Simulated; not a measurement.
# C4H11P: one molecule under many settings, part 2 of 2

Gaussian basis; the settings change from run to run. The steps go on from the part before.

### Step 8. rPW86-PBE/def2-SVP

Set apart from the defaults: coordinates scaled by 1.25, density fitting with def2-universal-jkfit, D4 dispersion, high accuracy.

in.yaml reads:

```yaml
crystal:
  periodic: [false, false, false]
  atoms:
    - {symbol: C, position_ang: [-0.769250, 0.846587, -1.344451]}
    - {symbol: C, position_ang: [0.032672, -0.045398, 0.133176]}
    - {symbol: C, position_ang: [1.888761, 0.387503, 0.229841]}
    - {symbol: C, position_ang: [-0.181724, -1.933070, -0.047353]}
    - {symbol: P, position_ang: [-0.923513, 0.563510, 2.180031]}
    - {symbol: H, position_ang: [-0.636968, 2.201700, -1.239363]}
    - {symbol: H, position_ang: [-0.173581, 0.455521, -2.515152]}
    - {symbol: H, position_ang: [-2.101230, 0.559631, -1.435946]}
    - {symbol: H, position_ang: [2.495383, -0.235513, 1.283501]}
    - {symbol: H, position_ang: [2.082065, 1.733699, 0.365439]}
    - {symbol: H, position_ang: [2.522335, -0.010494, -0.916167]}
    - {symbol: H, position_ang: [-1.501371, -2.282756, -0.112617]}
    - {symbol: H, position_ang: [0.382904, -2.604793, 0.999685]}
    - {symbol: H, position_ang: [0.420409, -2.364431, -1.198236]}
    - {symbol: H, position_ang: [-0.911131, 2.322355, 1.924112]}
    - {symbol: H, position_ang: [-2.625749, 0.405961, 1.693523]}
basis:
  gaussian: {orbitals: def2-SVP, fitting: {mean_field: def2-universal-jkfit}}
hamiltonian: {xc: {name: rPW86-PBE}, dispersion: d4}
accuracy: high
```

Command:

```console
> dft run in.yaml --threads 4 --pin off --events-out ev --progress --plain --max-ram 11315MiB
```

Output:

```text
Functional definition: rPW86-PBE
  name "rPW86-PBE"
  cite "Murray, Lee & Langreth, J. Chem. Theory Comput. 5, 2754 (2009) doi:10.1021/ct900365q"
  cite "Perdew, Burke & Ernzerhof, Phys. Rev. Lett. 77, 3865 (1996) doi:10.1103/PhysRevLett.77.3865"
  parent pbe
  exchange = rpw86_x
  correlation = pbe_c
626 factors; integrals over basis functions are off by at most 4.6e-1 eV
mean field evaluation 1: about -13608.2762 eV, gradient 5.7e1 eV
mean field evaluation 2: about -13554.1591 eV, gradient 1.4e2 eV
mean field evaluation 4: about -13616.0493 eV, gradient 2.4e1 eV
mean field evaluation 8: about -13617.8217 eV, gradient 1.1e-1 eV
mean field evaluation 16: about -13617.8231 eV, gradient 1.2e-4 eV
mean field -13617.82308570 eV, -500.4457679074 hartree, gradient 7.3e-8 eV, S^2 0.000000; 0 other end points of the search recorded, 0 dependent functions left out
reference -13617.82310243 eV, -500.4457685222 hartree; 25, 25 occupied and 104, 104 virtual orbitals, 626 factors
Total energy: -13618.20712369 eV, -500.4598810432 hartree
```

Wall time 3.2 s (4 threads of Intel Xeon Platinum 8488C, shared host); peak memory 0.4 GiB.

### Step 9. rPW86-PBE/cc-pVDZ

Set apart from the defaults: coordinates scaled by 0.96, rVV10 dispersion, the search for lower states set to full.

in.yaml reads:

```yaml
crystal:
  periodic: [false, false, false]
  atoms:
    - {symbol: C, position_ang: [-0.590784, 0.650179, -1.032538]}
    - {symbol: C, position_ang: [0.025092, -0.034865, 0.102280]}
    - {symbol: C, position_ang: [1.450568, 0.297602, 0.176518]}
    - {symbol: C, position_ang: [-0.139564, -1.484598, -0.036367]}
    - {symbol: P, position_ang: [-0.709258, 0.432776, 1.674264]}
    - {symbol: H, position_ang: [-0.489192, 1.690906, -0.951831]}
    - {symbol: H, position_ang: [-0.133310, 0.349840, -1.931636]}
    - {symbol: H, position_ang: [-1.613744, 0.429797, -1.102807]}
    - {symbol: H, position_ang: [1.916454, -0.180874, 0.985729]}
    - {symbol: H, position_ang: [1.599026, 1.331481, 0.280658]}
    - {symbol: H, position_ang: [1.937153, -0.008059, -0.703616]}
    - {symbol: H, position_ang: [-1.153053, -1.753157, -0.086490]}
    - {symbol: H, position_ang: [0.294070, -2.000481, 0.767758]}
    - {symbol: H, position_ang: [0.322874, -1.815883, -0.920245]}
    - {symbol: H, position_ang: [-0.699749, 1.783569, 1.477718]}
    - {symbol: H, position_ang: [-2.016575, 0.311778, 1.300626]}
basis:
  gaussian: {orbitals: cc-pVDZ}
hamiltonian: {xc: {name: rPW86-PBE}, dispersion: rvv10}
scf: {lower_state_search: full}
```

The command is unchanged.

Output, shortened:

```text
Functional definition: rPW86-PBE+rVV10
  name "rPW86-PBE+rVV10"
  cite "Murray, Lee & Langreth, J. Chem. Theory Comput. 5, 2754 (2009) doi:10.1021/ct900365q"
  cite "Perdew, Burke & Ernzerhof, Phys. Rev. Lett. 77, 3865 (1996) doi:10.1103/PhysRevLett.77.3865"
  cite "Vydrov & Van Voorhis, J. Chem. Phys. 133, 244103 (2010) doi:10.1063/1.3521275"
  cite "Sabatini, Gorni & de Gironcoli, Phys. Rev. B 87, 041108(R) (2013) doi:10.1103/PhysRevB.87.041108"
  parent "pbe"
[...]
1620 factors; their error is unknown
[...]
mean field -13629.31510155 eV, -500.8680917002 hartree, gradient 1.7e-5 eV, S^2 0.000000; 0 other end points of the search recorded, 0 dependent functions left out
reference -13629.31520545 eV, -500.8680955187 hartree; 25, 25 occupied and 104, 104 virtual orbitals, 1620 factors
Total energy: -13629.31520545 eV, -500.8680955187 hartree
```

It took 2.6 s on 4 threads of Intel Xeon Platinum 8488C, shared host; peak memory 0.27 GiB.

### Step 10. r2SCAN/x2c-TZVPPall

Options: atoms shaken by 0.15 Å, a point charge of 1.00 e beside it, relativity set to scalar.

in.yaml reads:

```yaml
crystal:
  periodic: [false, false, false]
  atoms:
    - {symbol: C, position_ang: [-0.370490, 0.839220, -1.194986]}
    - {symbol: C, position_ang: [-0.033537, -0.110845, 0.026420]}
    - {symbol: C, position_ang: [1.581345, 0.123042, 0.194868]}
    - {symbol: C, position_ang: [-0.089309, -1.567669, 0.170718]}
    - {symbol: P, position_ang: [-1.001175, 0.408500, 1.986972]}
    - {symbol: H, position_ang: [-0.642456, 1.691200, -0.954709]}
    - {symbol: H, position_ang: [-0.203610, 0.204035, -2.022096]}
    - {symbol: H, position_ang: [-1.646544, 0.190015, -1.071507]}
    - {symbol: H, position_ang: [1.937014, -0.049763, 1.027731]}
    - {symbol: H, position_ang: [1.581013, 1.354049, 0.367751]}
    - {symbol: H, position_ang: [1.845009, 0.188339, -0.886757]}
    - {symbol: H, position_ang: [-1.335447, -1.828286, -0.360927]}
    - {symbol: H, position_ang: [0.253971, -2.088493, 0.772258]}
    - {symbol: H, position_ang: [0.578107, -1.938157, -1.050738]}
    - {symbol: H, position_ang: [-0.532042, 1.800451, 1.764672]}
    - {symbol: H, position_ang: [-2.124733, 0.057711, 1.374767]}
basis:
  gaussian: {orbitals: x2c-TZVPPall, point_charges: [{charge: 1.00, position_ang: [5.899, 0.900, -0.810]}]}
hamiltonian: {xc: {name: r2SCAN}, pseudopotentials: {relativity: scalar}}
output: {forces: true}
```

The command is unchanged.

Output, shortened:

```text
Functional definition: r2SCAN
  name "r2SCAN"
  cite "Furness, Kaplan, Ning, Perdew & Sun, J. Phys. Chem. Lett. 11, 8208 (2020) doi:10.1021/acs.jpclett.0c02405"
  cite "Furness, Kaplan, Ning, Perdew & Sun, J. Phys. Chem. Lett. 11, 9248 (2020) doi:10.1021/acs.jpclett.0c03077"
  parent r2scan
[...]
1663 factors; their error is unknown
[...]
mean field -13628.92521090 eV, -500.8537634834 hartree, gradient 8.0e-5 eV, S^2 0.000000; 0 other end points of the search recorded, 0 dependent functions left out
[...]
reference -13628.92522380 eV, -500.8537639572 hartree; 25, 25 occupied and 295, 295 virtual orbitals, 1663 factors
Total energy: -13628.92522380 eV, -500.8537639572 hartree
Relativity: scalar
Atom 0 at    -0.370490     0.839220    -1.194986 Å, force    -3.808002   -13.945292     1.904863 eV/Å
[...]
Atom 6 at    -0.203610     0.204035    -2.022096 Å, force     0.904845     0.743766    -1.768723 eV/Å
Atom 7 at    -1.646544     0.190015    -1.071507 Å, force     2.429236     2.202214    -0.957972 eV/Å
Atom 8 at     1.937014    -0.049763     1.027731 Å, force     4.505922    -3.450477     7.532634 eV/Å
Atom 9 at     1.581013     1.354049     0.367751 Å, force     0.099633    -2.230800    -0.416385 eV/Å
Atom 10 at     1.845009     0.188339    -0.886757 Å, force     1.187309    -1.272654     1.180051 eV/Å
Atom 11 at    -1.335447    -1.828286    -0.360927 Å, force     3.425111    -0.081048     2.204059 eV/Å
Atom 12 at     0.253971    -2.088493     0.772258 Å, force     5.488565    -8.277142    10.726206 eV/Å
Atom 13 at     0.578107    -1.938157    -1.050738 Å, force    -1.570814     0.440738     3.192827 eV/Å
Atom 14 at    -0.532042     1.800451     1.764672 Å, force    -1.541101    -0.691968    -0.112721 eV/Å
Atom 15 at    -2.124733     0.057711     1.374767 Å, force    -2.385789     0.677104    -1.192862 eV/Å
Dipole moment:    -0.356393     0.074890    -0.088805 e Å
```

It took 4.4 s on 4 threads of Intel Xeon Platinum 8488C, shared host; peak memory 0.55 GiB.

Largest force 22.301 eV/Å, dipole 1.80 D.

### Step 11. The runs in one table

```csv
level,charge,multiplicity,geometry,functions,energy (eV),time
BHLYP/6-31G*,0,1,relaxed,101,-13612.838,0.65 s
wB97M-V/6-31++G**,-1,2,relaxed,165,-13612.130,30 s
B2GP-PLYP/def2-mTZVPP,0,1,relaxed,158,-13606.847,4.6 s
PBE0/pcseg-2,0,1,shaken,308,-13607.606,4.2 s
B97/aug-cc-pVDZ,1,2,relaxed,218,-13605.023,9.5 s
BLYP/def2-SVP,0,1,relaxed,129,-13606.848,0.85 s
rPW86-PBE/def2-SVP,0,1,scaled,129,-13618.207,3.2 s
rPW86-PBE/cc-pVDZ,0,1,scaled,129,-13629.315,2.6 s
r2SCAN/x2c-TZVPPall,0,1,"shaken, point charge",320,-13628.925,4.4 s
```

### Step 12. Outcome

The summary covers parts 1 to 2.

| quantity | value |
| --- | --- |
| runs | 9 |
| quickest | BHLYP/6-31G*, 0.65 s |
| slowest | wB97M-V/6-31++G**, 30 s |
| spread of total energies, same state and geometry | 6.0 eV |
| dipole, same state and geometry | 1.14 to 1.34 D |

**Reading.** Run time spans a factor of 45, from BHLYP/6-31G* to wB97M-V/6-31++G**. The jobs differ in tasks and options as well as level. Total energies at one charge and spin differ by 6 eV between levels, so only differences within one level mean anything. At the PBE0-D4/def2-TZVP geometry and in the same state, the sound runs without point charges leave forces up to 1.00 eV/Å (BLYP/def2-SVP), against 9.9 eV/Å where the atoms were moved. At that geometry and state the dipole changes by 17 % between the lowest and highest value.
